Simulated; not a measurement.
# C₂H₅N₃: one molecule under many settings

Aim: run C₂H₅N₃ under a spread of inputs, and see what each costs and gives.

Program: an electronic-structure code, Gaussian basis. Level of theory: the settings change from run to run. These are calculated values, not measurements.

### 1 The molecule

The geometry comes from an earlier relaxation with PBE0-D4 in a triple-zeta def2 set; it is a stationary point, not always the lowest conformer.

SMILES `N=CN=CN`, 10 atoms, charge 0, spin multiplicity 1.

Atoms are counted from 1 here; the program's logs count them from 0.

Bond lengths: N1–C2 1.264 Å, N1–H6 1.022 Å, C2–N3 1.386 Å, C2–H7 1.100 Å, N3–C4 1.278 Å, C4–N5 1.341 Å, C4–H8 1.097 Å, N5–H9 1.005 Å, N5–H10 1.001 Å. Angles: C2–N1–H6 109.1°, N1–C2–N3 125.6°, N1–C2–H7 117.8°, N3–C2–H7 116.6°, C2–N3–C4 116.0°, N3–C4–N5 122.6°, N3–C4–H8 122.9°, N5–C4–H8 114.4°, C4–N5–H9 119.2°, C4–N5–H10 121.4°, H9–N5–H10 119.4°.

### 2 BCCD(T)/6-31G*

Options: 4 DIIS vectors.

in.yaml reads:

```yaml
crystal:
  periodic: [false, false, false]
  atoms:
    - {symbol: N, position_ang: [-2.362277, 0.857258, 0.846408]}
    - {symbol: C, position_ang: [-1.112465, 0.705028, 0.732222]}
    - {symbol: N, position_ang: [-0.481116, -0.138965, -0.168543]}
    - {symbol: C, position_ang: [0.796499, -0.149725, -0.125132]}
    - {symbol: N, position_ang: [1.540620, -0.915929, -0.935619]}
    - {symbol: H, position_ang: [-2.834984, 0.257761, 0.167418]}
    - {symbol: H, position_ang: [-0.461906, 1.288208, 1.400932]}
    - {symbol: H, position_ang: [1.374976, 0.465244, 0.575982]}
    - {symbol: H, position_ang: [1.082846, -1.509005, -1.606110]}
    - {symbol: H, position_ang: [2.540705, -0.911073, -0.884758]}
basis:
  gaussian: {orbitals: "6-31G*"}
hamiltonian: {xc: {name: HF}}
correlation: {method: bccd_t, diis_vectors: 4}
```

On the command line:

```sh
$ dft run in.yaml --threads 2 --pin off --events-out ev --progress --plain --max-ram 4352MiB
```

Output, shortened:

```text
Functional definition: HF
  name "HF"
  cite "Fock, Z. Phys. 61, 126 (1930) doi:10.1007/BF01340294"
  parent pbe
[...]
860 factors; integrals over basis functions are off by at most 1.1e-3 eV
[...]
mean field -6584.24793216 eV, -241.9666485434 hartree, gradient 2.6e-6 eV, S^2 0.000000; 0 other end points of the search recorded, 0 dependent functions left out
5 core orbitals not correlated: weight in the atoms' cores, before any rotation towards them, 1.000 or more for the frozen orbitals, at most 0.000 for the correlated occupied ones
reference -6584.24793216 eV, -241.9666485434 hartree; 14, 14 occupied and 66, 66 virtual orbitals, 860 factors
second order -19.91164344 eV of doubles, -0.00000000 eV of singles
cycle   1  -20.08637857 eV  change   -1.7e-1 eV  update   1.1e-1
[...]
cycle  12  -20.74695294 eV  change   -5.5e-6 eV  update   5.6e-6
perturbative correction -0.79061528 eV, -0.0290545755 hartree
Total energy: -6605.78550037 eV, -242.7581395765 hartree
```

It took 4.2 s on 2 threads of Intel Xeon Platinum 8488C, shared host; peak memory 0.39 GiB.

### 3 PBE0-DH/aug-cc-pVTZ

Set apart from the defaults: charge +1, multiplicity 2.

Changes to in.yaml since step 2:

```diff
@@ -14,4 +14,5 @@
 basis:
-  gaussian: {orbitals: "6-31G*"}
-hamiltonian: {xc: {name: HF}}
-correlation: {method: bccd_t, diis_vectors: 4}
+  gaussian: {orbitals: aug-cc-pVTZ}
+total_charge: 1
+magnetization: {spin_polarized: true, initial_magnetization: 1}
+hamiltonian: {xc: {name: PBE0-DH}}
```

The command is unchanged.

Output, shortened:

```text
Functional definition: PBE0-DH
  name "PBE0-DH"
  cite "Brémond & Adamo, J. Chem. Phys. 135, 024106 (2011) doi:10.1063/1.3604569"
  cite "Perdew, Burke & Ernzerhof, Phys. Rev. Lett. 77, 3865 (1996) doi:10.1103/PhysRevLett.77.3865"
[...]
1984 factors; integrals over basis functions are off by at most 1.2e-3 eV
[...]
mean field -6606.88956026 eV, -242.7987130291 hartree, gradient 1.0e-5 eV, S^2 0.843341; 4 other end points of the search recorded, 0 dependent functions left out
5 core orbitals not correlated: weight in the atoms' cores, before any rotation towards them, 1.000 or more for the frozen orbitals, at most 0.000 for the correlated occupied ones
reference -6606.88958590 eV, -242.7987139714 hartree; 14, 13 occupied and 326, 327 virtual orbitals, 1984 factors
second order -29.56068945 eV of doubles, -0.00000000 eV of singles
Total energy: -6610.58467209 eV, -242.9345058839 hartree
```

It took 36 s on 2 threads of Intel Xeon Platinum 8488C, shared host; peak memory 1.6 GiB.

⟨S²⟩ 0.843.

### 4 SPW92/cc-pVTZ

Options: atoms shaken by 0.15 Å, a point charge of 2.00 e beside it, high accuracy.

in.yaml reads:

```yaml
crystal:
  periodic: [false, false, false]
  atoms:
    - {symbol: N, position_ang: [-2.492263, 0.909829, 0.896613]}
    - {symbol: C, position_ang: [-1.440488, 0.746242, 0.562224]}
    - {symbol: N, position_ang: [-0.451089, -0.158695, 0.114642]}
    - {symbol: C, position_ang: [0.792107, -0.025271, -0.060414]}
    - {symbol: N, position_ang: [1.441811, -1.317804, -0.828507]}
    - {symbol: H, position_ang: [-2.875532, 0.242262, 0.445410]}
    - {symbol: H, position_ang: [-0.333292, 1.327577, 1.544597]}
    - {symbol: H, position_ang: [1.272195, 0.459355, 0.592756]}
    - {symbol: H, position_ang: [1.301365, -1.608463, -1.634058]}
    - {symbol: H, position_ang: [2.300465, -0.836092, -1.029034]}
basis:
  gaussian: {orbitals: cc-pVTZ, point_charges: [{charge: 2.00, position_ang: [5.919, 0.525, 0.549]}]}
hamiltonian: {xc: {name: SPW92}}
accuracy: high
output: {forces: true}
```

Launched as before.

Output, shortened:

```text
Functional definition: SPW92
  name "SPW92"
  cite "Dirac, Proc. Camb. Phil. Soc. 26, 376 (1930) doi:10.1017/S0305004100016108"
  cite "Slater, Phys. Rev. 81, 385 (1951) doi:10.1103/PhysRev.81.385"
  cite "Perdew & Wang, Phys. Rev. B 45, 13244 (1992) doi:10.1103/PhysRevB.45.13244"
[...]
3984 factors; integrals over basis functions are off by at most 1.5e-8 eV
[...]
mean field -6563.45690655 eV, -241.2025924447 hartree, gradient 3.8e-8 eV, S^2 0.000000; 1 other end points of the search recorded, 0 dependent functions left out
[...]
reference -6563.45691012 eV, -241.2025925758 hartree; 19, 19 occupied and 201, 201 virtual orbitals, 3984 factors
Total energy: -6563.45691012 eV, -241.2025925758 hartree
Atom 0 at    -2.492263     0.909829     0.896613 Å, force    -8.359662     6.447538     5.544363 eV/Å
Atom 1 at    -1.440488     0.746242     0.562224 Å, force    20.615176    -0.063897     2.059166 eV/Å
Atom 2 at    -0.451089    -0.158695     0.114642 Å, force    -2.806602    -0.000107    -3.180900 eV/Å
Atom 3 at     0.792107    -0.025271    -0.060414 Å, force    -6.667921    -9.184526    -6.654340 eV/Å
Atom 4 at     1.441811    -1.317804    -0.828507 Å, force     2.671095     7.597808    12.754483 eV/Å
Atom 5 at    -2.875532     0.242262     0.445410 Å, force    -6.451897    -6.649871    -4.211782 eV/Å
Atom 6 at    -0.333292     1.327577     1.544597 Å, force    -1.823910     0.525296    -1.260019 eV/Å
Atom 7 at     1.272195     0.459355     0.592756 Å, force     5.125959     4.672069     4.811338 eV/Å
Atom 8 at     1.301365    -1.608463    -1.634058 Å, force    -4.084523    -3.440750   -10.119114 eV/Å
Atom 9 at     2.300465    -0.836092    -1.029034 Å, force     1.821261     0.115410     0.188839 eV/Å
Dipole moment:    -0.287200    -0.195598    -0.538333 e Å
```

It took 13 s on 2 threads of Intel Xeon Platinum 8488C, shared host; peak memory 1.1 GiB.

Largest force 20.718 eV/Å, dipole 3.08 D.

### 5 B3LYP5/6-31G*

Options: atoms shaken by 0.15 Å, the search for lower states set to off.

in.yaml reads:

```yaml
crystal:
  periodic: [false, false, false]
  atoms:
    - {symbol: N, position_ang: [-2.545956, 1.057172, 0.484127]}
    - {symbol: C, position_ang: [-0.957832, 0.858832, 0.518517]}
    - {symbol: N, position_ang: [-0.245702, 0.147263, 0.068347]}
    - {symbol: C, position_ang: [0.748259, 0.096120, -0.018087]}
    - {symbol: N, position_ang: [1.315952, -0.858218, -0.974419]}
    - {symbol: H, position_ang: [-3.040354, 0.260153, 0.040493]}
    - {symbol: H, position_ang: [-0.619306, 1.135754, 1.496758]}
    - {symbol: H, position_ang: [1.542606, 0.428750, 0.529715]}
    - {symbol: H, position_ang: [0.979737, -1.457940, -1.547257]}
    - {symbol: H, position_ang: [2.542780, -0.657284, -0.780210]}
basis:
  gaussian: {orbitals: "6-31G*"}
hamiltonian: {xc: {name: B3LYP5}}
scf: {lower_state_search: off}
output: {forces: true}
```

Same command.

Output, shortened:

```text
Functional definition: B3LYP5
  name "B3LYP5"
  cite "Stephens, Devlin, Chabalowski & Frisch, J. Phys. Chem. 98, 11623 (1994) doi:10.1021/j100096a001"
  cite "Becke, Phys. Rev. A 38, 3098 (1988) doi:10.1103/PhysRevA.38.3098"
  cite "Lee, Yang & Parr, Phys. Rev. B 37, 785 (1988) doi:10.1103/PhysRevB.37.785"
  cite "Vosko, Wilk & Nusair, Can. J. Phys. 58, 1200 (1980) doi:10.1139/p80-159"
[...]
858 factors; integrals over basis functions are off by at most 1.1e-3 eV
[...]
mean field -6608.28299317 eV, -242.8499207439 hartree, gradient 4.6e-6 eV, S^2 0.000000; 0 other end points of the search recorded, 0 dependent functions left out
[...]
reference -6608.28319651 eV, -242.8499282167 hartree; 19, 19 occupied and 66, 66 virtual orbitals, 858 factors
Total energy: -6608.28319651 eV, -242.8499282167 hartree
[...]
Atom 1 at    -0.957832     0.858832     0.518517 Å, force   -23.583354    14.183439    11.950190 eV/Å
Atom 2 at    -0.245702     0.147263     0.068347 Å, force   -30.985022   -10.384725    -7.512651 eV/Å
Atom 3 at     0.748259     0.096120    -0.018087 Å, force    42.958013    -9.205721    -8.736925 eV/Å
Atom 4 at     1.315952    -0.858218    -0.974419 Å, force     9.803281     8.264711     8.001626 eV/Å
Atom 5 at    -3.040354     0.260153     0.040493 Å, force     0.855361     0.143206    -1.015942 eV/Å
Atom 6 at    -0.619306     1.135754     1.496758 Å, force    -0.334167     2.561080     1.223776 eV/Å
Atom 7 at     1.542606     0.428750     0.529715 Å, force     2.614573     2.166591     1.883947 eV/Å
Atom 8 at     0.979737    -1.457940    -1.547257 Å, force    -3.113003    -5.207550    -5.038831 eV/Å
Atom 9 at     2.542780    -0.657284    -0.780210 Å, force    -4.606336    -1.848410    -1.742411 eV/Å
Dipole moment:     0.885514    -0.524217    -0.226115 e Å
Checks for a lower state left out: stability, starts, cluster_reference, orbital_swaps, neighbouring_geometries, increment
```

It took 1.1 s on 2 threads of Intel Xeon Platinum 8488C, shared host.

Largest force 44.794 eV/Å, dipole 5.06 D.

### 6 r2SCANh/cc-pVTZ

Set apart from the defaults: multiplicity 3, D3(BJ) with three-body dispersion, relativity set to scalar, the search for lower states set to full.

in.yaml reads:

```yaml
crystal:
  periodic: [false, false, false]
  atoms:
    - {symbol: N, position_ang: [-2.362277, 0.857258, 0.846408]}
    - {symbol: C, position_ang: [-1.112465, 0.705028, 0.732222]}
    - {symbol: N, position_ang: [-0.481116, -0.138965, -0.168543]}
    - {symbol: C, position_ang: [0.796499, -0.149725, -0.125132]}
    - {symbol: N, position_ang: [1.540620, -0.915929, -0.935619]}
    - {symbol: H, position_ang: [-2.834984, 0.257761, 0.167418]}
    - {symbol: H, position_ang: [-0.461906, 1.288208, 1.400932]}
    - {symbol: H, position_ang: [1.374976, 0.465244, 0.575982]}
    - {symbol: H, position_ang: [1.082846, -1.509005, -1.606110]}
    - {symbol: H, position_ang: [2.540705, -0.911073, -0.884758]}
basis:
  gaussian: {orbitals: cc-pVTZ}
magnetization: {spin_polarized: true, initial_magnetization: 2}
hamiltonian: {xc: {name: r2SCANh}, dispersion: d3bjatm, pseudopotentials: {relativity: scalar}}
scf: {lower_state_search: full}
```

The command is unchanged.

Output, shortened:

```text
Functional definition: r2SCANh
  name "r2SCANh"
  cite "Bursch, Neugebauer, Ehlert & Grimme, J. Chem. Phys. 156, 134105 (2022) doi:10.1063/5.0086040"
  cite "Furness, Kaplan, Ning, Perdew & Sun, J. Phys. Chem. Lett. 11, 8208 (2020) doi:10.1021/acs.jpclett.0c02405"
  cite "Furness, Kaplan, Ning, Perdew & Sun, J. Phys. Chem. Lett. 11, 9248 (2020) doi:10.1021/acs.jpclett.0c03077"
  parent r2scan
[...]
1153 factors; their error is unknown
[...]
mean field -6622.32111690 eV, -243.3658122757 hartree, gradient 1.9e-5 eV, S^2 2.016730; 16 other end points of the search recorded, 0 dependent functions left out
reference -6622.32112763 eV, -243.3658126701 hartree; 20, 18 occupied and 200, 202 virtual orbitals, 1153 factors
Total energy: -6622.37174701 eV, -243.3676728977 hartree
Relativity: scalar
```

It took 66 s on 2 threads of Intel Xeon Platinum 8488C, shared host; peak memory 0.8 GiB.

⟨S²⟩ 2.017.

### 7 PBEsol/6-31G*

Options: charge -1, multiplicity 2, restricted open-shell orbitals, D4 dispersion.

Changes to in.yaml since step 6:

```diff
@@ -14,5 +14,6 @@
 basis:
-  gaussian: {orbitals: cc-pVTZ}
-magnetization: {spin_polarized: true, initial_magnetization: 2}
-hamiltonian: {xc: {name: r2SCANh}, dispersion: d3bjatm, pseudopotentials: {relativity: scalar}}
-scf: {lower_state_search: full}
+  gaussian: {orbitals: "6-31G*"}
+total_charge: -1
+magnetization: {spin_polarized: false, initial_magnetization: 1}
+hamiltonian: {xc: {name: PBEsol}, dispersion: d4}
+output: {forces: true}
```

The command is unchanged.

Output, shortened:

```text
Functional definition: PBEsol
  name "PBEsol"
  cite "Perdew et al., Phys. Rev. Lett. 100, 136406 (2008) doi:10.1103/PhysRevLett.100.136406"
  cite "Perdew, Burke & Ernzerhof, Phys. Rev. Lett. 77, 3865 (1996) doi:10.1103/PhysRevLett.77.3865"
  parent pbesol
[...]
1086 factors; their error is unknown
[...]
mean field -6588.63521619 eV, -242.1278782578 hartree, gradient 2.2e-5 eV, S^2 0.750000; 5 other end points of the search recorded, 0 dependent functions left out
[...]
reference -6588.63524048 eV, -242.1278791503 hartree; 20, 19 occupied and 65, 66 virtual orbitals, 1086 factors
Total energy: -6588.69874596 eV, -242.1302129335 hartree
Atom 0 at    -2.362277     0.857258     0.846408 Å, force    -4.470247     1.428178     1.378635 eV/Å
Atom 1 at    -1.112465     0.705028     0.732222 Å, force     3.236224    -1.968582    -2.025775 eV/Å
Atom 2 at    -0.481116    -0.138965    -0.168543 Å, force    -3.445288     0.966131     0.914149 eV/Å
Atom 3 at     0.796499    -0.149725    -0.125132 Å, force     1.729245     1.637299     1.877995 eV/Å
Atom 4 at     1.540620    -0.915929    -0.935619 Å, force     1.875114    -1.943271    -2.071375 eV/Å
Atom 5 at    -2.834984     0.257761     0.167418 Å, force    -0.097631    -0.406398    -0.450568 eV/Å
Atom 6 at    -0.461906     1.288208     1.400932 Å, force     0.465905     0.356640     0.411729 eV/Å
Atom 7 at     1.374976     0.465244     0.575982 Å, force     0.393388     0.294532     0.340852 eV/Å
Atom 8 at     1.082846    -1.509005    -1.606110 Å, force    -0.193678    -0.282878    -0.314308 eV/Å
Atom 9 at     2.540705    -0.911073    -0.884758 Å, force     0.506967    -0.081650    -0.061335 eV/Å
Dipole moment:     1.031728    -0.483943    -0.486336 e Å
```

It took 3.7 s on 2 threads of Intel Xeon Platinum 8488C, shared host.

Largest force 4.891 eV/Å.

### 8 wPBEh/aug-pcseg-2

Options: multiplicity 3, atoms shaken by 0.03 Å, the search for lower states set to full.

in.yaml reads:

```yaml
crystal:
  periodic: [false, false, false]
  atoms:
    - {symbol: N, position_ang: [-2.359929, 0.827564, 0.851810]}
    - {symbol: C, position_ang: [-1.154993, 0.696029, 0.751268]}
    - {symbol: N, position_ang: [-0.517368, -0.119098, -0.157101]}
    - {symbol: C, position_ang: [0.765788, -0.210465, -0.086953]}
    - {symbol: N, position_ang: [1.499962, -0.909018, -0.961539]}
    - {symbol: H, position_ang: [-2.813991, 0.224548, 0.168922]}
    - {symbol: H, position_ang: [-0.469183, 1.297811, 1.366093]}
    - {symbol: H, position_ang: [1.377388, 0.463387, 0.546114]}
    - {symbol: H, position_ang: [1.096641, -1.483578, -1.607627]}
    - {symbol: H, position_ang: [2.506398, -0.968665, -0.884289]}
basis:
  gaussian: {orbitals: aug-pcseg-2}
magnetization: {spin_polarized: true, initial_magnetization: 2}
hamiltonian: {xc: {name: wPBEh}}
scf: {lower_state_search: full}
output: {forces: true}
```

Same command.

Output, shortened:

```text
Functional definition: wPBEh
  name "wPBEh"
  cite "Heyd, Scuseria & Ernzerhof, J. Chem. Phys. 118, 8207 (2003) doi:10.1063/1.1564060"
  cite "Krukau, Vydrov, Izmaylov & Scuseria, J. Chem. Phys. 125, 224106 (2006) doi:10.1063/1.2404663"
  cite "Heyd & Scuseria, J. Chem. Phys. 120, 7274 (2004) doi:10.1063/1.1668634"
  cite "Ernzerhof & Perdew, J. Chem. Phys. 109, 3313 (1998) doi:10.1063/1.476928"
  cite "Perdew, Burke & Ernzerhof, Phys. Rev. Lett. 77, 3865 (1996) doi:10.1103/PhysRevLett.77.3865"
  parent pbe
[...]
1261 factors; their error is unknown
179 factors; integrals over basis functions are off by at most 2.2e-6 eV
[...]
mean field -6616.20305022 eV, -243.1409774720 hartree, gradient 1.9e-5 eV, S^2 2.021206; 13 other end points of the search recorded, 0 dependent functions left out
[...]
Atom 0 at    -2.359929     0.827564     0.851810 Å, force    -6.808695     0.549496     0.483421 eV/Å
Atom 1 at    -1.154993     0.696029     0.751268 Å, force     7.886709    -1.301036    -1.867586 eV/Å
Atom 2 at    -0.517368    -0.119098    -0.157101 Å, force    -6.463193     0.993600     0.427847 eV/Å
Atom 3 at     0.765788    -0.210465    -0.086953 Å, force     6.083154     1.281900     2.757923 eV/Å
Atom 4 at     1.499962    -0.909018    -0.961539 Å, force     1.958687     0.406183     0.076136 eV/Å
Atom 5 at    -2.813991     0.224548     0.168922 Å, force    -0.270039    -0.010028     0.003878 eV/Å
Atom 6 at    -0.469183     1.297811     1.366093 Å, force    -0.195129    -0.082181     0.185595 eV/Å
Atom 7 at     1.377388     0.463387     0.546114 Å, force    -0.413678    -0.285211    -0.306759 eV/Å
Atom 8 at     1.096641    -1.483578    -1.607627 Å, force    -1.336784    -1.704993    -1.873529 eV/Å
Atom 9 at     2.506398    -0.968665    -0.884289 Å, force    -0.441032     0.152269     0.113074 eV/Å
Dipole moment:     0.771050    -0.358508    -0.380064 e Å
```

Run time: 3.4 min. Hardware: 2 threads of Intel Xeon Platinum 8488C, shared host; peak memory 1.6 GiB.

Largest force 8.209 eV/Å, dipole 4.47 D, ⟨S²⟩ 2.021.

### 9 r2SCAN/6-31G*

Options: a point charge of 1.00 e beside it, rVV10 dispersion, the search for lower states set to off.

in.yaml reads:

```yaml
crystal:
  periodic: [false, false, false]
  atoms:
    - {symbol: N, position_ang: [-2.362277, 0.857258, 0.846408]}
    - {symbol: C, position_ang: [-1.112465, 0.705028, 0.732222]}
    - {symbol: N, position_ang: [-0.481116, -0.138965, -0.168543]}
    - {symbol: C, position_ang: [0.796499, -0.149725, -0.125132]}
    - {symbol: N, position_ang: [1.540620, -0.915929, -0.935619]}
    - {symbol: H, position_ang: [-2.834984, 0.257761, 0.167418]}
    - {symbol: H, position_ang: [-0.461906, 1.288208, 1.400932]}
    - {symbol: H, position_ang: [1.374976, 0.465244, 0.575982]}
    - {symbol: H, position_ang: [1.082846, -1.509005, -1.606110]}
    - {symbol: H, position_ang: [2.540705, -0.911073, -0.884758]}
basis:
  gaussian: {orbitals: "6-31G*", point_charges: [{charge: 1.00, position_ang: [6.845, 0.426, 0.638]}]}
hamiltonian: {xc: {name: r2SCAN}, dispersion: rvv10}
scf: {lower_state_search: off}
```

Launched as before.

Output, shortened:

```text
Functional definition: r2SCAN+rVV10
  name "r2SCAN+rVV10"
  cite "Furness, Kaplan, Ning, Perdew & Sun, J. Phys. Chem. Lett. 11, 8208 (2020) doi:10.1021/acs.jpclett.0c02405"
  cite "Furness, Kaplan, Ning, Perdew & Sun, J. Phys. Chem. Lett. 11, 9248 (2020) doi:10.1021/acs.jpclett.0c03077"
  cite "Vydrov & Van Voorhis, J. Chem. Phys. 133, 244103 (2010) doi:10.1063/1.3521275"
  cite "Sabatini, Gorni & de Gironcoli, Phys. Rev. B 87, 041108(R) (2013) doi:10.1103/PhysRevB.87.041108"
  cite "Ning et al., Phys. Rev. B 106, 075422 (2022) doi:10.1103/PhysRevB.106.075422"
  parent "r2scan"
[...]
1086 factors; their error is unknown
[...]
mean field -6618.88724948 eV, -243.2396199755 hartree, gradient 4.8e-6 eV, S^2 0.000000; 0 other end points of the search recorded, 0 dependent functions left out
reference -6618.88725550 eV, -243.2396201968 hartree; 19, 19 occupied and 66, 66 virtual orbitals, 1086 factors
Total energy: -6618.88725550 eV, -243.2396201968 hartree
Checks for a lower state left out: stability, starts, cluster_reference, orbital_swaps, neighbouring_geometries, increment
```

Run time: 1.9 s. Hardware: 2 threads of Intel Xeon Platinum 8488C, shared host.

### 10 The runs in one table

| level | charge | multiplicity | geometry | functions | energy (eV) | time |
| --- | --- | --- | --- | --- | --- | --- |
| BCCD(T)/6-31G* | 0 | 1 | relaxed | 85 | -6605.786 | 4.2 s |
| PBE0-DH/aug-cc-pVTZ | 1 | 2 | relaxed | 345 | -6610.585 | 36 s |
| SPW92/cc-pVTZ | 0 | 1 | shaken, point charge | 220 | -6563.457 | 13 s |
| B3LYP5/6-31G* | 0 | 1 | shaken | 85 | -6608.283 | 1.1 s |
| r2SCANh/cc-pVTZ | 0 | 3 | relaxed | 220 | -6622.372 | 66 s |
| PBEsol/6-31G* | -1 | 2 | relaxed | 85 | -6588.699 | 3.7 s |
| wPBEh/aug-pcseg-2 | 0 | 3 | shaken | 345 | -6616.203 | 3.4 min |
| r2SCAN/6-31G* | 0 | 1 | relaxed, point charge | 85 | -6618.887 | 1.9 s |

### 11 Outcome

| quantity | value |
| --- | --- |
| runs | 8 |
| quickest | B3LYP5/6-31G*, 1.1 s |
| slowest | wPBEh/aug-pcseg-2, 3.4 min |

The runs differ in state or geometry as well as level, so their energies can't be set against each other. Run time spans a factor of 194, from B3LYP5/6-31G* to wPBEh/aug-pcseg-2. The jobs differ in tasks and options as well as level.
